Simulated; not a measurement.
# SiH (doublet): one geometry, many settings at distance Si1–H2 = 3.448 Å

What do other methods and options give for SiH (doublet) at this geometry, and how long do they take?

Method: the settings change from run to run; program: unnamed code, Gaussian basis.

22 further runs of the same task are left out: 1 for a known fault of the program, 19 that didn't finish, 2 set aside as unsound or not needed.

### 1 The geometry

The geometry derives from a PBE0/def2-TZVP stationary point (not a proven minimum). One bond is set to the value named and the two fragments are kept rigid.

2 atoms, charge 0, spin multiplicity 2.

Atoms are counted from 1 here; the program's logs count them from 0.

No contacts short enough for the rule that draws bonds.

### 2 NEVPT2(3,4)/def2-SVP

The input, in.yaml:

```yaml
crystal:
  periodic: [false, false, false]
  atoms:
    - {symbol: Si, position_ang: [0.000000, 0.000000, 0.000000]}
    - {symbol: H, position_ang: [0.000000, 0.000000, 3.448000]}
basis:
  gaussian: {orbitals: def2-SVP}
magnetization: {spin_polarized: false, initial_magnetization: 1}
correlation: {method: sc_nevpt2, electrons: outside_noble_gas, active_space: {window: {electrons: 3, orbitals: 4}}}
accuracy: high
output: {forces: true}
```

The run is started by

```bash
$ dft run in.yaml --threads 1 --pin off --events-out ev --progress --plain --max-ram 2393MiB
```

Output:

```text
Functional definition: HF
  name "HF"
  cite "Fock, Z. Phys. 61, 126 (1930) doi:10.1007/BF01340294"
  parent pbe
  exchange = exact_x
  correlation = 0
308 factors; integrals over basis functions are off by at most 5.1e-9 eV
mean field evaluation 1: about -7866.2086 eV, gradient 1.2e1 eV
mean field evaluation 2: about -7866.2091 eV, gradient 1.2e1 eV
mean field evaluation 4: about -7867.5061 eV, gradient 7.7e0 eV
mean field evaluation 8: about -7868.3367 eV, gradient 1.9e-1 eV
mean field evaluation 16: about -7862.9621 eV, gradient 1.4e1 eV
mean field evaluation 32: about -7868.2076 eV, gradient 4.0e0 eV
mean field evaluation 64: about -7869.2276 eV, gradient 2.6e-5 eV
mean field evaluation 96: about -7869.2276 eV, gradient 1.3e-8 eV
mean field evaluation 128: about -7869.2275 eV, gradient 6.8e-3 eV
mean field evaluation 160: about -7869.1996 eV, gradient 2.7e-1 eV
mean field -7869.22755837 eV, -289.1887788161 hartree, gradient 1.3e-8 eV, S^2 0.750000; 11 other end points of the search recorded, 0 dependent functions left out
reference -7869.22755837 eV, -289.1887788161 hartree; 8, 7 occupied and 15, 16 virtual orbitals, 308 factors
state -7870.96076587 eV, -289.2524730169 hartree
state -7870.96076587 eV, -289.2524730169 hartree; corrected -7872.25938690 eV, -289.3001964594 hartree
the calculation of the forces begins
Total energy: -7872.25938690 eV, -289.3001964594 hartree
Atom 0 at     0.000000     0.000000     0.000000 Å, force     0.000000     0.000000     0.259485 eV/Å
Atom 1 at     0.000000     0.000000     3.448000 Å, force    -0.000000    -0.000000    -0.259485 eV/Å
Dipole moment:    -0.000000    -0.000000    -0.090160 e Å
```

Wall time 0.87 s (1 thread of Arm Neoverse V2, shared host).

From the report: 12 determinants; active occupations 1.30, 1.00, 0.70, 0.00.

### 3 BCCD(T) on ROHF/6-31++G**

The input, in.yaml:

```yaml
crystal:
  periodic: [false, false, false]
  atoms:
    - {symbol: Si, position_ang: [0.000000, 0.000000, 0.000000]}
    - {symbol: H, position_ang: [0.000000, 0.000000, 3.448000]}
basis:
  gaussian: {orbitals: "6-31++G**", point_charges: [{charge: -0.50, position_ang: [4.203, 0.903, 0.221]}]}
magnetization: {spin_polarized: false, initial_magnetization: 1}
correlation: {method: bccd_t, electrons: valence}
output: {forces: true}
```

Launched as before.

Output, cut to the lines that bear on the results:

```text
Functional definition: HF
  name "HF"
  cite "Fock, Z. Phys. 61, 126 (1930) doi:10.1007/BF01340294"
  parent pbe
[...]
244 factors; integrals over basis functions are off by at most 6.6e-4 eV
[...]
mean field -7871.55745193 eV, -289.2744008251 hartree, gradient 2.0e-6 eV, S^2 0.750000; 22 other end points of the search recorded, 0 dependent functions left out
[...]
determinant -7871.55745193 eV, -289.2744008251 hartree, with singles and doubles -7873.60557753 eV, -289.3496680526 hartree
determinant -7871.51564792 eV, -289.2728645563 hartree, with singles and doubles -7873.60531434 eV, -289.3496583808 hartree
determinant -7871.27714752 eV, -289.2640998279 hartree, with singles and doubles -7873.39924912 eV, -289.3420856235 hartree
determinant -7870.87443700 eV, -289.2493004895 hartree, with singles and doubles -7874.28790982 eV, -289.3747433018 hartree
[...]
unrestricted determinant -7873.23047262 eV, -289.3358832016 hartree, S^2 1.7236
5 core orbitals not correlated: weight in the atoms' cores, before any rotation towards them, 1.000 or more for the frozen orbitals, at most 0.000 for the correlated occupied ones
reference -7870.87443700 eV, -289.2493004895 hartree; 3, 2 occupied and 21, 22 virtual orbitals, 244 factors
second order -2.10139669 eV of doubles, -0.05680165 eV of singles
cycle   1  -3.95756465 eV  change   -9.4e-2 eV  update   1.6e-1
[...]
cycle  48  -3.93293063 eV  change   -1.2e-7 eV  update   4.8e-8
perturbative correction -0.03144293 eV, -0.0011555062 hartree
WARN: these amplitudes may be one of several solutions (largest doubles amplitude 0.08, level shift 0.95 eV)
[...]
Total energy: -7874.83881056 eV, -289.3949885306 hartree
Atom 0 at     0.000000     0.000000     0.000000 Å, force     0.082325     0.017687     0.218041 eV/Å
Atom 1 at     0.000000     0.000000     3.448000 Å, force    -0.007526    -0.001617    -0.207934 eV/Å
Dipole moment:     0.066396     0.014265    -0.097150 e Å
```

Run time: 2.5 s. Hardware: 1 thread of Arm Neoverse V2, shared host.

From the report: correlation -3.9644 eV; largest double amplitude 0.08. The report flags that the cluster equations may have other roots.

### 4 HF/cc-pVTZ

The input, in.yaml:

```yaml
crystal:
  periodic: [false, false, false]
  atoms:
    - {symbol: Si, position_ang: [0.000000, 0.000000, 0.000000]}
    - {symbol: H, position_ang: [0.000000, 0.000000, 3.448000]}
basis:
  gaussian: {orbitals: cc-pVTZ}
magnetization: {spin_polarized: false, initial_magnetization: 1}
hamiltonian: {xc: hf}
output: {orbitals: {seedname: orbitals}}
```

Launched as before.

Output:

```text
Functional definition: HF
  name "HF"
  cite "Fock, Z. Phys. 61, 126 (1930) doi:10.1007/BF01340294"
  parent pbe
  exchange = exact_x
  correlation = 0
415 factors; their error is unknown
mean field evaluation 1: about -7869.0478 eV, gradient 1.2e1 eV
mean field evaluation 2: about -7866.3920 eV, gradient 1.8e1 eV
mean field evaluation 4: about -7870.8249 eV, gradient 4.3e0 eV
mean field evaluation 8: about -7871.2802 eV, gradient 1.7e-1 eV
mean field evaluation 16: about -7871.2803 eV, gradient 8.2e-6 eV
mean field evaluation 32: about -7872.0622 eV, gradient 1.0e-5 eV
mean field evaluation 64: about -7871.0807 eV, gradient 3.0e-2 eV
mean field evaluation 96: about -7869.3236 eV, gradient 3.2e0 eV
mean field evaluation 128: about -7870.4323 eV, gradient 1.1e1 eV
mean field -7872.10159215 eV, -289.2943976094 hartree, gradient 3.4e-7 eV, S^2 0.750000; 3 other end points of the search recorded, 0 dependent functions left out
reference -7872.10159215 eV, -289.2943976094 hartree; 8, 7 occupied and 40, 41 virtual orbitals, 415 factors
Total energy: -7872.10159215 eV, -289.2943976094 hartree
```

Wall time 0.51 s (1 thread of Arm Neoverse V2, shared host).

### 5 CISD/cc-pVTZ

Changes to in.yaml since step 4:

```diff
@@ -8,3 +8,3 @@
 magnetization: {spin_polarized: false, initial_magnetization: 1}
-hamiltonian: {xc: hf}
-output: {orbitals: {seedname: orbitals}}
+correlation: {active_space: {ras: {orbitals: [2, 1, 40], electrons: 5, max_holes: 2, max_particles: 2}, fixed_orbitals: true}}
+accuracy: high
```

Launched as before.

Output, cut to the lines that bear on the results:

```text
Functional definition: HF
  name "HF"
  cite "Fock, Z. Phys. 61, 126 (1930) doi:10.1007/BF01340294"
  parent pbe
[...]
539 factors; integrals over basis functions are off by at most 3.5e-9 eV
[...]
mean field -7872.10188448 eV, -289.2944083522 hartree, gradient 5.9e-8 eV, S^2 0.750000; 11 other end points of the search recorded, 0 dependent functions left out
reference -7872.10188448 eV, -289.2944083522 hartree; 8, 7 occupied and 40, 41 virtual orbitals, 539 factors
state -7874.86482906 eV, -289.3959446930 hartree
Total energy: -7874.86482906 eV, -289.3959446930 hartree
```

It took 1.4 s on 1 thread of Arm Neoverse V2, shared host.

From the report: 4,953 determinants.

### 6 CCSD on UHF/cc-pVTZ

The input, in.yaml:

```yaml
crystal:
  periodic: [false, false, false]
  atoms:
    - {symbol: Si, position_ang: [0.000000, 0.000000, 0.000000]}
    - {symbol: H, position_ang: [0.000000, 0.000000, 3.448000]}
basis:
  gaussian: {orbitals: cc-pVTZ, fitting: {mean_field: def2-universal-jkfit}}
magnetization: {spin_polarized: true, initial_magnetization: 1}
hamiltonian: {pseudopotentials: {relativity: none}}
correlation: {method: ccsd, electrons: valence}
```

The command is unchanged.

Output, cut to the lines that bear on the results:

```text
Functional definition: HF
  name "HF"
  cite "Fock, Z. Phys. 61, 126 (1930) doi:10.1007/BF01340294"
  parent pbe
[...]
146 factors; integrals over basis functions are off by at most 1.6e0 eV
[...]
mean field -7873.80774659 eV, -289.3570976286 hartree, gradient 5.8e-7 eV, S^2 1.733670; 20 other end points of the search recorded, 0 dependent functions left out
determinant -7873.80774659 eV, -289.3570976286 hartree, with singles and doubles -7875.89184229 eV, -289.4336867328 hartree
determinant -7873.77749107 eV, -289.3559857587 hartree, with singles and doubles -7875.84457077 eV, -289.4319495367 hartree
determinant -7873.53417771 eV, -289.3470441577 hartree, with singles and doubles -7875.57543901 eV, -289.4220591268 hartree
determinant -7873.49965457 eV, -289.3457754556 hartree, with singles and doubles -7875.52021383 eV, -289.4200296389 hartree
[...]
determinant -7873.77749107 eV, -289.3559857587 hartree, with singles and doubles -7875.81284818 eV, -289.4307837528 hartree
determinant -7873.53417771 eV, -289.3470441577 hartree, with singles and doubles -7875.57585740 eV, -289.4220745025 hartree
determinant -7873.49965457 eV, -289.3457754556 hartree, with singles and doubles -7875.50542269 eV, -289.4194860747 hartree
determinant -7873.41660493 eV, -289.3427234376 hartree, with singles and doubles -7875.43490784 eV, -289.4168947017 hartree
determinant -7871.40830696 eV, -289.2689198485 hartree, with singles and doubles -7875.27730178 eV, -289.4111027857 hartree
5 core orbitals not correlated: weight in the atoms' cores, before any rotation towards them, 1.000 or more for the frozen orbitals, at most 0.000 for the correlated occupied ones
reference -7873.80774659 eV, -289.3570976286 hartree; 3, 2 occupied and 40, 41 virtual orbitals, 146 factors
second order -1.54971487 eV of doubles, -0.00000000 eV of singles
cycle   1  -2.06383912 eV  change    5.4e-7 eV  update   3.2e-6
Total energy: -7875.87158571 eV, -289.4329423175 hartree
```

Run time: 3.3 s. Hardware: 1 thread of Arm Neoverse V2, shared host.

From the report: ⟨S²⟩ of the determinant 1.734 (pure doublet: 0.75); correlation -2.0638 eV; T1 0.018; largest double amplitude 0.10. The determinant is far from a pure spin state, so its energy mixes those of several spin states (harmless only where they are near-degenerate, as at dissociation).

### 7 BCCD(T) on ROHF/cc-pVTZ

The input, in.yaml:

```yaml
crystal:
  periodic: [false, false, false]
  atoms:
    - {symbol: Si, position_ang: [0.000000, 0.000000, 0.000000]}
    - {symbol: H, position_ang: [0.000000, 0.000000, 3.448000]}
basis:
  gaussian: {orbitals: cc-pVTZ}
magnetization: {spin_polarized: false, initial_magnetization: 1}
correlation: {method: bccd_t, electrons: outside_noble_gas}
accuracy: high
```

The command is unchanged.

Output, cut to the lines that bear on the results:

```text
Functional definition: HF
  name "HF"
  cite "Fock, Z. Phys. 61, 126 (1930) doi:10.1007/BF01340294"
  parent pbe
[...]
539 factors; integrals over basis functions are off by at most 3.5e-9 eV
[...]
mean field -7872.10188448 eV, -289.2944083522 hartree, gradient 5.9e-8 eV, S^2 0.750000; 12 other end points of the search recorded, 0 dependent functions left out
[...]
determinant -7872.10188448 eV, -289.2944083522 hartree, with singles and doubles -7874.84100284 eV, -289.3950690953 hartree
determinant -7872.06252917 eV, -289.2929620713 hartree, with singles and doubles -7874.83925817 eV, -289.3950049799 hartree
determinant -7871.28059613 eV, -289.2642265621 hartree, with singles and doubles -7875.30878831 eV, -289.4122598946 hartree
determinant -7871.28059613 eV, -289.2642265621 hartree, with singles and doubles -7875.23426776 eV, -289.4095213148 hartree
[...]
determinant -7871.28059613 eV, -289.2642265621 hartree, with singles and doubles -7875.77434735 eV, -289.4293688736 hartree
determinant -7871.28059613 eV, -289.2642265621 hartree, with singles and doubles -7875.77436185 eV, -289.4293694064 hartree
unrestricted determinant -7873.80762384 eV, -289.3570931175 hartree, S^2 1.7337
5 core orbitals not correlated: weight in the atoms' cores, before any rotation towards them, 1.000 or more for the frozen orbitals, at most 0.000 for the correlated occupied ones
reference -7871.28059613 eV, -289.2642265621 hartree; 3, 2 occupied and 40, 41 virtual orbitals, 539 factors
second order -2.69399512 eV of doubles, -0.07637417 eV of singles
cycle   1  -4.68422461 eV  change   -1.9e-1 eV  update   1.4e-1
[...]
cycle  39  -4.58334394 eV  change  -2.3e-10 eV  update  1.8e-10
perturbative correction -0.07501870 eV, -0.0027568863 hartree
WARN: these amplitudes may be one of several solutions (largest doubles amplitude 0.09, level shift 2.38 eV)
Total energy: -7875.93895877 eV, -289.4354182315 hartree
```

Run time: 8.5 s. Hardware: 1 thread of Arm Neoverse V2, shared host.

From the report: correlation -4.6584 eV; largest double amplitude 0.09. The report flags that the cluster equations may have other roots.

### 8 The runs in one table

Where basis and cores are those of an earlier FCI/cc-pVTZ run (-7876.0106 eV), and the state is the same kind, the miss against it is given. † marks a result that the program doubts.

```csv
level,correlated,functions,energy (eV),from FCI (meV),time
"NEVPT2(3,4)/def2-SVP",outside noble gas,23,-7872.2594,,0.87 s
BCCD(T) on ROHF/6-31++G** (beside a point charge) †,valence,29,-7874.8388,,2.5 s
HF/cc-pVTZ,,48,-7872.1016,3909.0,0.51 s
CISD/cc-pVTZ,outside noble gas,48,-7874.8648,1145.8,1.4 s
CCSD on UHF/cc-pVTZ,valence,48,-7875.8716,,3.3 s
BCCD(T) on ROHF/cc-pVTZ †,outside noble gas,48,-7875.9390,71.6,8.5 s
```

### 9 Summary of results

| quantity | value |
| --- | --- |
| runs | 6 |
| quickest | HF/cc-pVTZ, 0.51 s |
| slowest | BCCD(T) on ROHF/cc-pVTZ †, 8.5 s |

What this shows: Total energies in different bases, with other cores or another treatment of relativity can't be set against each other. BCCD(T) on ROHF/cc-pVTZ † took 17 times as long as HF/cc-pVTZ; the jobs differ in more than the method. Among the correlated runs with a miss given, it spans +72 to +1146 meV. Hartree-Fock, CASSCF and CASCI lack dynamic correlation by design.
